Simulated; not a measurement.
# CH₅B (triplet): correlated methods under varied settings at distance B1–H4 along a hydrogen transfer = 1.458 Å, part 2 of 2

Gaussian basis; the settings change from run to run. Earlier steps stand in the parts before.

### 4 MRCISD+Q(relaxed)(6,4)/STO-3G

Contents of in.yaml:

```yaml
crystal:
  periodic: [false, false, false]
  atoms:
    - {symbol: B, position_ang: [-1.344478, 0.000000, 0.000000]}
    - {symbol: H, position_ang: [-1.941212, 1.033571, 0.000000]}
    - {symbol: H, position_ang: [-1.941212, -1.033571, 0.000000]}
    - {symbol: H, position_ang: [0.113522, 0.000000, 0.000000]}
    - {symbol: C, position_ang: [1.247522, 0.000000, 0.000000]}
    - {symbol: H, position_ang: [1.661990, 0.000000, 0.996161]}
    - {symbol: H, position_ang: [1.661990, 0.000000, -0.996161]}
basis:
  gaussian: {orbitals: STO-3G, fitting: {mean_field: def2-universal-jkfit}}
magnetization: {spin_polarized: false, initial_magnetization: 2}
correlation: {method: fic_mrcisd_q_relaxed, electrons: outside_noble_gas, active_space: {window: {electrons: 6, orbitals: 4}, states: [{multiplicity: 3, weights: [1, 1, 0.5, 1]}], root: 3}}
```

On the command line:

```sh
$ dft run in.yaml --threads 1 --pin off --events-out ev --progress --plain --max-ram 2393MiB
```

The log of the run:

```text
Functional definition: HF
  name "HF"
  cite "Fock, Z. Phys. 61, 126 (1930) doi:10.1007/BF01340294"
  parent pbe
  exchange = exact_x
  correlation = 0
240 factors; integrals over basis functions are off by at most 3.8e-3 eV
mean field evaluation 1: about -1752.4530 eV, gradient 1.1e1 eV
mean field evaluation 2: about -1753.3764 eV, gradient 2.8e0 eV
mean field evaluation 4: about -1753.4361 eV, gradient 1.3e-1 eV
mean field evaluation 8: about -1752.2385 eV, gradient 5.9e-1 eV
mean field evaluation 16: about -1752.7022 eV, gradient 4.5e0 eV
mean field -1753.43650527 eV, -64.4376030466 hartree, gradient 1.5e-6 eV, S^2 2.000000; 5 other end points of the search recorded, 0 dependent functions left out
reference -1753.43650527 eV, -64.4376030466 hartree; 9, 7 occupied and 6, 8 virtual orbitals, 240 factors
state -1753.36909005 eV, -64.4351255829 hartree
state -1743.11482276 eV, -64.0582882109 hartree
state -1742.63511913 eV, -64.0406594275 hartree
state -1741.76191481 eV, -64.0085697608 hartree
contracted CI cycle   1: correlation 0.00000000 eV, 0.0000000000 hartree, residual 1.16e1 eV
contracted CI cycle   2: correlation -2.77593380 eV, -0.1020136855 hartree, residual 2.14e0 eV
contracted CI cycle   3: correlation -2.87500419 eV, -0.1056544551 hartree, residual 4.79e-1 eV
contracted CI cycle   4: correlation -2.88097518 eV, -0.1058738851 hartree, residual 1.48e-1 eV
contracted CI cycle   5: correlation -2.88156487 eV, -0.1058955556 hartree, residual 4.09e-2 eV
contracted CI cycle   6: correlation -2.88160704 eV, -0.1058971056 hartree, residual 1.16e-2 eV
contracted CI cycle   7: correlation -2.88161030 eV, -0.1058972251 hartree, residual 3.77e-3 eV
contracted CI cycle   8: correlation -2.88161062 eV, -0.1058972369 hartree, residual 1.25e-3 eV
state -1753.36909005 eV, -64.4351255829 hartree; corrected -1756.44572715 eV, -64.5481899110 hartree
contracted CI cycle   1: correlation 0.00000000 eV, 0.0000000000 hartree, residual 1.16e1 eV
contracted CI cycle   2: correlation -3.13257879 eV, -0.1151201472 hartree, residual 2.41e0 eV
contracted CI cycle   3: correlation -3.32065412 eV, -0.1220317880 hartree, residual 1.06e0 eV
contracted CI cycle   4: correlation -3.39367381 eV, -0.1247152123 hartree, residual 8.84e-1 eV
contracted CI cycle   5: correlation -3.43597001 eV, -0.1262695690 hartree, residual 5.64e-1 eV
contracted CI cycle   6: correlation -3.44508558 eV, -0.1266045599 hartree, residual 2.40e-1 eV
contracted CI cycle   7: correlation -3.44647388 eV, -0.1266555789 hartree, residual 7.76e-2 eV
contracted CI cycle   8: correlation -3.44662325 eV, -0.1266610684 hartree, residual 2.89e-2 eV
contracted CI cycle   9: correlation -3.44664290 eV, -0.1266617903 hartree, residual 8.36e-3 eV
contracted CI cycle  10: correlation -3.44664507 eV, -0.1266618700 hartree, residual 3.81e-3 eV
contracted CI cycle  11: correlation -3.44664553 eV, -0.1266618870 hartree, residual 1.89e-3 eV
contracted CI cycle  12: correlation -3.44664565 eV, -0.1266618914 hartree, residual 8.53e-4 eV
contracted CI cycle  13: correlation -3.44664567 eV, -0.1266618923 hartree, residual 4.04e-4 eV
state -1743.11482276 eV, -64.0582882109 hartree; corrected -1747.13678930 eV, -64.2060927551 hartree
contracted CI cycle   1: correlation 0.00000000 eV, 0.0000000000 hartree, residual 1.11e1 eV
contracted CI cycle   2: correlation -2.78107997 eV, -0.1022028038 hartree, residual 2.43e0 eV
contracted CI cycle   3: correlation -2.92533329 eV, -0.1075040155 hartree, residual 7.97e-1 eV
contracted CI cycle   4: correlation -2.94931169 eV, -0.1083852057 hartree, residual 4.31e-1 eV
contracted CI cycle   5: correlation -2.95845229 eV, -0.1087211164 hartree, residual 2.45e-1 eV
contracted CI cycle   6: correlation -2.96052961 eV, -0.1087974566 hartree, residual 1.18e-1 eV
contracted CI cycle   7: correlation -2.96115934 eV, -0.1088205987 hartree, residual 8.68e-2 eV
contracted CI cycle   8: correlation -2.96156881 eV, -0.1088356465 hartree, residual 8.35e-2 eV
contracted CI cycle   9: correlation -2.96197357 eV, -0.1088505209 hartree, residual 8.94e-2 eV
contracted CI cycle  10: correlation -2.96249609 eV, -0.1088697231 hartree, residual 7.97e-2 eV
contracted CI cycle  11: correlation -2.96270919 eV, -0.1088775546 hartree, residual 2.92e-2 eV
contracted CI cycle  12: correlation -2.96273363 eV, -0.1088784525 hartree, residual 1.13e-2 eV
contracted CI cycle  13: correlation -2.96273700 eV, -0.1088785767 hartree, residual 4.70e-3 eV
contracted CI cycle  14: correlation -2.96273774 eV, -0.1088786038 hartree, residual 2.06e-3 eV
contracted CI cycle  15: correlation -2.96273789 eV, -0.1088786092 hartree, residual 1.14e-3 eV
state -1742.63511913 eV, -64.0406594275 hartree; corrected -1745.89681176 eV, -64.1605244207 hartree
contracted CI cycle   1: correlation 0.00000000 eV, 0.0000000000 hartree, residual 1.19e1 eV
contracted CI cycle   2: correlation -3.40492853 eV, -0.1251288154 hartree, residual 2.88e0 eV
contracted CI cycle   3: correlation -3.62347517 eV, -0.1331602565 hartree, residual 1.02e0 eV
contracted CI cycle   4: correlation -3.63232001 eV, -0.1334852981 hartree, residual 3.17e-1 eV
contracted CI cycle   5: correlation -3.63945318 eV, -0.1337474376 hartree, residual 8.86e-1 eV
contracted CI cycle   6: correlation -3.63671254 eV, -0.1336467208 hartree, residual 1.21e-1 eV
contracted CI cycle   7: correlation -3.63695483 eV, -0.1336556247 hartree, residual 8.03e-2 eV
contracted CI cycle   8: correlation -3.63707900 eV, -0.1336601880 hartree, residual 2.18e-2 eV
contracted CI cycle   9: correlation -3.63709437 eV, -0.1336607527 hartree, residual 1.08e-2 eV
contracted CI cycle  10: correlation -3.63709792 eV, -0.1336608832 hartree, residual 4.54e-3 eV
contracted CI cycle  11: correlation -3.63709857 eV, -0.1336609071 hartree, residual 2.03e-3 eV
contracted CI cycle  12: correlation -3.63709866 eV, -0.1336609106 hartree, residual 7.12e-4 eV
state -1741.76191481 eV, -64.0085697608 hartree; corrected -1745.88723711 eV, -64.1601725591 hartree
state -1751.65128136 eV, -64.3719972782 hartree
state -1742.59265236 eV, -64.0390988026 hartree
state -1741.54370859 eV, -64.0005508301 hartree
state -1741.52193852 eV, -63.9997507945 hartree
contracted CI cycle   1: correlation 0.00000000 eV, 0.0000000000 hartree, residual 1.22e1 eV
contracted CI cycle   2: correlation -3.19902057 eV, -0.1175618377 hartree, residual 3.01e0 eV
contracted CI cycle   3: correlation -3.41532190 eV, -0.1255107647 hartree, residual 6.73e-1 eV
contracted CI cycle   4: correlation -3.42679622 eV, -0.1259324383 hartree, residual 2.06e-1 eV
contracted CI cycle   5: correlation -3.42781474 eV, -0.1259698682 hartree, residual 7.38e-2 eV
contracted CI cycle   6: correlation -3.42793690 eV, -0.1259743575 hartree, residual 2.20e-2 eV
contracted CI cycle   7: correlation -3.42794779 eV, -0.1259747578 hartree, residual 6.92e-3 eV
contracted CI cycle   8: correlation -3.42794882 eV, -0.1259747957 hartree, residual 2.37e-3 eV
contracted CI cycle   9: correlation -3.42794896 eV, -0.1259748007 hartree, residual 8.55e-4 eV
state -1751.65128136 eV, -64.3719972782 hartree; corrected -1755.42479010 eV, -64.5106711664 hartree
contracted CI cycle   1: correlation 0.00000000 eV, 0.0000000000 hartree, residual 1.10e1 eV
contracted CI cycle   2: correlation -2.79104762 eV, -0.1025691080 hartree, residual 2.14e0 eV
contracted CI cycle   3: correlation -2.92098764 eV, -0.1073443158 hartree, residual 8.49e-1 eV
contracted CI cycle   4: correlation -2.96656124 eV, -0.1090191148 hartree, residual 8.95e-1 eV
contracted CI cycle   5: correlation -3.19300996 eV, -0.1173409516 hartree, residual 2.65e0 eV
contracted CI cycle   6: correlation -2.73002252 eV, -0.1003264770 hartree, residual 1.35e0 eV
contracted CI cycle   7: correlation -2.78340685 eV, -0.1022883149 hartree, residual 5.60e-1 eV
contracted CI cycle   8: correlation -2.81076060 eV, -0.1032935469 hartree, residual 7.25e-1 eV
contracted CI cycle   9: correlation -2.61590911 eV, -0.0961328867 hartree, residual 2.50e0 eV
contracted CI cycle  10: correlation -2.73175914 eV, -0.1003902969 hartree, residual 5.99e-1 eV
contracted CI cycle  11: correlation -2.74457751 eV, -0.1008613631 hartree, residual 2.49e-1 eV
contracted CI cycle  12: correlation -2.74794714 eV, -0.1009851947 hartree, residual 2.06e-1 eV
contracted CI cycle  13: correlation -2.76070175 eV, -0.1014539182 hartree, residual 8.98e-1 eV
contracted CI cycle  14: correlation -2.73795402 eV, -0.1006179544 hartree, residual 3.07e-1 eV
contracted CI cycle  15: correlation -2.74105736 eV, -0.1007320001 hartree, residual 1.42e-1 eV
contracted CI cycle  16: correlation -2.74216820 eV, -0.1007728225 hartree, residual 9.62e-2 eV
contracted CI cycle  17: correlation -2.74293198 eV, -0.1008008910 hartree, residual 9.09e-2 eV
contracted CI cycle  18: correlation -2.72498244 eV, -0.1001412578 hartree, residual 3.72e0 eV
contracted CI cycle  19: correlation -2.74326734 eV, -0.1008132154 hartree, residual 6.59e-2 eV
contracted CI cycle  20: correlation -2.74355351 eV, -0.1008237320 hartree, residual 7.05e-2 eV
contracted CI cycle  21: correlation -2.74317064 eV, -0.1008096617 hartree, residual 1.12e-1 eV
contracted CI cycle  22: correlation -2.74427471 eV, -0.1008502355 hartree, residual 2.20e-1 eV
contracted CI cycle  23: correlation -2.74282361 eV, -0.1007969085 hartree, residual 8.74e-2 eV
contracted CI cycle  24: correlation -2.74319206 eV, -0.1008104489 hartree, residual 8.28e-2 eV
contracted CI cycle  25: correlation -2.74302141 eV, -0.1008041776 hartree, residual 4.04e-2 eV
contracted CI cycle  26: correlation -2.74308509 eV, -0.1008065177 hartree, residual 2.03e-2 eV
contracted CI cycle  27: correlation -2.74316057 eV, -0.1008092917 hartree, residual 7.54e-2 eV
contracted CI cycle  28: correlation -2.74310197 eV, -0.1008071381 hartree, residual 1.69e-2 eV
contracted CI cycle  29: correlation -2.74311486 eV, -0.1008076119 hartree, residual 8.78e-3 eV
contracted CI cycle  30: correlation -2.74312967 eV, -0.1008081562 hartree, residual 4.10e-2 eV
contracted CI cycle  31: correlation -2.74311724 eV, -0.1008076994 hartree, residual 5.37e-3 eV
contracted CI cycle  32: correlation -2.74311858 eV, -0.1008077485 hartree, residual 4.41e-3 eV
contracted CI cycle  33: correlation -2.74311562 eV, -0.1008076396 hartree, residual 1.52e-2 eV
contracted CI cycle  34: correlation -2.74311976 eV, -0.1008077919 hartree, residual 7.15e-3 eV
contracted CI cycle  35: correlation -2.74311336 eV, -0.1008075567 hartree, residual 1.31e-2 eV
contracted CI cycle  36: correlation -2.74311686 eV, -0.1008076851 hartree, residual 4.55e-3 eV
contracted CI cycle  37: correlation -2.74311609 eV, -0.1008076570 hartree, residual 3.94e-3 eV
contracted CI cycle  38: correlation -2.74311662 eV, -0.1008076766 hartree, residual 1.72e-3 eV
contracted CI cycle  39: correlation -2.74311692 eV, -0.1008076874 hartree, residual 3.20e-3 eV
contracted CI cycle  40: correlation -2.74311674 eV, -0.1008076807 hartree, residual 1.34e-3 eV
contracted CI cycle  41: correlation -2.74311695 eV, -0.1008076886 hartree, residual 2.26e-3 eV
contracted CI cycle  42: correlation -2.74311561 eV, -0.1008076392 hartree, residual 9.24e-3 eV
contracted CI cycle  43: correlation -2.74311765 eV, -0.1008077144 hartree, residual 6.83e-3 eV
contracted CI cycle  44: correlation -2.74311620 eV, -0.1008076609 hartree, residual 3.00e-3 eV
contracted CI cycle  45: correlation -2.74311658 eV, -0.1008076750 hartree, residual 1.84e-3 eV
contracted CI cycle  46: correlation -2.74311646 eV, -0.1008076705 hartree, residual 2.22e-3 eV
contracted CI cycle  47: correlation -2.74311664 eV, -0.1008076773 hartree, residual 1.11e-3 eV
contracted CI cycle  48: correlation -2.74311670 eV, -0.1008076794 hartree, residual 7.08e-4 eV
contracted CI cycle  49: correlation -2.74311669 eV, -0.1008076789 hartree, residual 8.21e-4 eV
contracted CI cycle  50: correlation -2.74311670 eV, -0.1008076795 hartree, residual 2.89e-4 eV
contracted CI cycle  51: correlation -2.74311671 eV, -0.1008076797 hartree, residual 1.98e-4 eV
contracted CI cycle  52: correlation -2.74311671 eV, -0.1008076796 hartree, residual 1.63e-4 eV
contracted CI cycle  53: correlation -2.74311671 eV, -0.1008076797 hartree, residual 1.12e-4 eV
contracted CI cycle  54: correlation -2.74311671 eV, -0.1008076798 hartree, residual 6.23e-4 eV
contracted CI cycle  55: correlation -2.74311671 eV, -0.1008076797 hartree, residual 1.81e-4 eV
contracted CI cycle  56: correlation -2.74311670 eV, -0.1008076795 hartree, residual 3.71e-4 eV
contracted CI cycle  57: correlation -2.74311671 eV, -0.1008076796 hartree, residual 8.38e-5 eV
contracted CI cycle  58: correlation -2.74311671 eV, -0.1008076796 hartree, residual 1.47e-4 eV
contracted CI cycle  59: correlation -2.74311671 eV, -0.1008076796 hartree, residual 4.92e-5 eV
contracted CI cycle  60: correlation -2.74311671 eV, -0.1008076796 hartree, residual 3.73e-5 eV
contracted CI cycle  61: correlation -2.74311671 eV, -0.1008076796 hartree, residual 5.93e-5 eV
contracted CI cycle  62: correlation -2.74311671 eV, -0.1008076796 hartree, residual 2.41e-5 eV
state -1742.59265236 eV, -64.0390988026 hartree; corrected -1746.40722057 eV, -64.1792815987 hartree
contracted CI cycle   1: correlation 0.00000000 eV, 0.0000000000 hartree, residual 1.22e1 eV
contracted CI cycle   2: correlation -3.40604709 eV, -0.1251699217 hartree, residual 3.43e0 eV
contracted CI cycle   3: correlation -3.72598938 eV, -0.1369275841 hartree, residual 1.29e0 eV
contracted CI cycle   4: correlation -3.83878266 eV, -0.1410726608 hartree, residual 1.37e0 eV
contracted CI cycle   5: correlation -3.94313188 eV, -0.1449074239 hartree, residual 1.11e0 eV
contracted CI cycle   6: correlation -3.98845352 eV, -0.1465729634 hartree, residual 6.46e-1 eV
contracted CI cycle   7: correlation -4.00130312 eV, -0.1470451775 hartree, residual 3.02e-1 eV
contracted CI cycle   8: correlation -4.00398996 eV, -0.1471439170 hartree, residual 1.47e-1 eV
contracted CI cycle   9: correlation -4.00453707 eV, -0.1471640230 hartree, residual 6.29e-2 eV
contracted CI cycle  10: correlation -4.00463674 eV, -0.1471676856 hartree, residual 2.49e-2 eV
contracted CI cycle  11: correlation -4.00465160 eV, -0.1471682317 hartree, residual 8.33e-3 eV
contracted CI cycle  12: correlation -4.00465319 eV, -0.1471682902 hartree, residual 2.66e-3 eV
contracted CI cycle  13: correlation -4.00465339 eV, -0.1471682976 hartree, residual 1.26e-3 eV
contracted CI cycle  14: correlation -4.00465344 eV, -0.1471682995 hartree, residual 9.30e-4 eV
contracted CI cycle  15: correlation -4.00465347 eV, -0.1471683007 hartree, residual 6.35e-4 eV
contracted CI cycle  16: correlation -4.00465349 eV, -0.1471683011 hartree, residual 2.61e-4 eV
contracted CI cycle  17: correlation -4.00465349 eV, -0.1471683012 hartree, residual 7.65e-5 eV
contracted CI cycle  18: correlation -4.00465349 eV, -0.1471683012 hartree, residual 2.13e-5 eV
state -1741.54370859 eV, -64.0005508301 hartree; corrected -1746.69632794 eV, -64.1899060986 hartree
contracted CI cycle   1: correlation 0.00000000 eV, 0.0000000000 hartree, residual 1.21e1 eV
contracted CI cycle   2: correlation -3.73166157 eV, -0.1371360334 hartree, residual 3.44e0 eV
contracted CI cycle   3: correlation -4.03408884 eV, -0.1482500306 hartree, residual 8.93e-1 eV
contracted CI cycle   4: correlation -4.06222168 eV, -0.1492838934 hartree, residual 4.89e-1 eV
contracted CI cycle   5: correlation -4.07125758 eV, -0.1496159565 hartree, residual 2.94e-1 eV
contracted CI cycle   6: correlation -4.07498523 eV, -0.1497529451 hartree, residual 1.57e-1 eV
contracted CI cycle   7: correlation -4.07562669 eV, -0.1497765185 hartree, residual 5.93e-2 eV
contracted CI cycle   8: correlation -4.07571713 eV, -0.1497798418 hartree, residual 2.37e-2 eV
contracted CI cycle   9: correlation -4.07573899 eV, -0.1497806451 hartree, residual 1.60e-2 eV
contracted CI cycle  10: correlation -4.07574430 eV, -0.1497808403 hartree, residual 9.20e-3 eV
contracted CI cycle  11: correlation -4.07575128 eV, -0.1497810967 hartree, residual 1.90e-2 eV
contracted CI cycle  12: correlation -4.07574685 eV, -0.1497809340 hartree, residual 4.20e-2 eV
contracted CI cycle  13: correlation -4.07574948 eV, -0.1497810309 hartree, residual 3.66e-3 eV
contracted CI cycle  14: correlation -4.07574991 eV, -0.1497810465 hartree, residual 2.09e-3 eV
contracted CI cycle  15: correlation -4.07575003 eV, -0.1497810509 hartree, residual 1.05e-3 eV
state -1741.52193852 eV, -63.9997507945 hartree; corrected -1746.38448328 eV, -64.1784460187 hartree
state -1753.36909005 eV, -64.4351255829 hartree; corrected -1756.44572715 eV, -64.5481899110 hartree
state -1743.11482276 eV, -64.0582882109 hartree; corrected -1747.13678930 eV, -64.2060927551 hartree
state -1742.63511913 eV, -64.0406594275 hartree; corrected -1745.89681176 eV, -64.1605244207 hartree
state -1741.76191481 eV, -64.0085697608 hartree; corrected -1745.88723711 eV, -64.1601725591 hartree
Total energy: -1745.88723711 eV, -64.1601725591 hartree
```

Run time: 2.2 s. Hardware: 1 thread of Arm Neoverse V1, shared host.

From the report: 8 determinants; active occupations (of the averaged states) 1.71, 1.57, 1.57, 1.14.

### 5 CASCI(4,3)/6-31G

Edit in.yaml of step 4 so:

```diff
@@ -11,4 +11,6 @@
 basis:
-  gaussian: {orbitals: STO-3G, fitting: {mean_field: def2-universal-jkfit}}
+  gaussian: {orbitals: 6-31G, point_charges: [{charge: 1.00, position_ang: [5.654, -0.923, -0.405]}]}
 magnetization: {spin_polarized: false, initial_magnetization: 2}
-correlation: {method: fic_mrcisd_q_relaxed, electrons: outside_noble_gas, active_space: {window: {electrons: 6, orbitals: 4}, states: [{multiplicity: 3, weights: [1, 1, 0.5, 1]}], root: 3}}
+hamiltonian: {pseudopotentials: {relativity: none}}
+correlation: {active_space: {window: {electrons: 4, orbitals: 3}, fixed_orbitals: true, states: [{multiplicity: 3, weights: [0.5, 1]}], root: 0}}
+output: {forces: true}
```

The command is unchanged.

The log of the run, cut to the lines that bear on the results:

```text
Functional definition: HF
  name "HF"
  cite "Fock, Z. Phys. 61, 126 (1930) doi:10.1007/BF01340294"
  parent pbe
[...]
650 factors; integrals over basis functions are off by at most 1.4e-7 eV
[...]
mean field -1775.00977387 eV, -65.2304060448 hartree, gradient 1.7e-6 eV, S^2 2.000000; 4 other end points of the search recorded, 0 dependent functions left out
reference -1775.00977387 eV, -65.2304060448 hartree; 9, 7 occupied and 19, 21 virtual orbitals, 650 factors
state -1775.00977387 eV, -65.2304060448 hartree
state -1766.43728682 eV, -64.9153729563 hartree
[...]
Total energy: -1775.00977387 eV, -65.2304060448 hartree
Atom 0 at    -1.344478     0.000000     0.000000 Å, force    -3.218008     0.018551     0.002200 eV/Å
Atom 1 at    -1.941212     1.033571     0.000000 Å, force     0.276228    -0.058418     0.000800 eV/Å
Atom 2 at    -1.941212    -1.033571     0.000000 Å, force     0.267743     0.044066     0.000414 eV/Å
Atom 3 at     0.113522     0.000000     0.000000 Å, force     0.711071     0.007570    -0.013747 eV/Å
Atom 4 at     1.247522     0.000000     0.000000 Å, force     0.412067    -0.077445     0.021726 eV/Å
Atom 5 at     1.661990     0.000000     0.996161 Å, force     0.806812     0.026498    -0.550198 eV/Å
Atom 6 at     1.661990     0.000000    -0.996161 Å, force     0.795743     0.029125     0.531127 eV/Å
Dipole moment:    -0.171063     0.011192     0.010776 e Å
```

Wall time 0.54 s (1 thread of Arm Neoverse V1, shared host).

From the report: 9 determinants; active occupations (of the averaged states) 1.67, 1.33, 1.00. With so small a space the active step adds no correlation: the energy is the mean field's.

### 6 The runs in one table

| level | correlated | functions | energy (eV) | time |
| --- | --- | --- | --- | --- |
| MRCISD+Q(relaxed)(2,8)/STO-3G (lowest root of an average) | valence | 15 | -1756.4583 | 2 s |
| HF/def2-mTZVP |  | 53 | -1776.2359 | 0.57 s |
| MRCISD+Q(relaxed)(6,4)/STO-3G (excited root 3 of an average) | outside noble gas | 15 | -1745.8872 | 2.2 s |
| CASCI(4,3)/6-31G (lowest root of an average, beside a point charge) |  | 28 | -1775.0098 | 0.54 s |

### 7 Results

The summary covers parts 1 to 2.

```
quantity                                                                        value
    runs                                                                            4
quickest  CASCI(4,3)/6-31G (lowest root of an average, beside a point charge), 0.54 s
 slowest          MRCISD+Q(relaxed)(6,4)/STO-3G (excited root 3 of an average), 2.2 s
```

Total energies in different bases, with other cores or another treatment of relativity can't be set against each other. MRCISD+Q(relaxed)(6,4)/STO-3G (excited root 3 of an average) took 4 times as long as CASCI(4,3)/6-31G (lowest root of an average, beside a point charge); the jobs differ in more than the method.
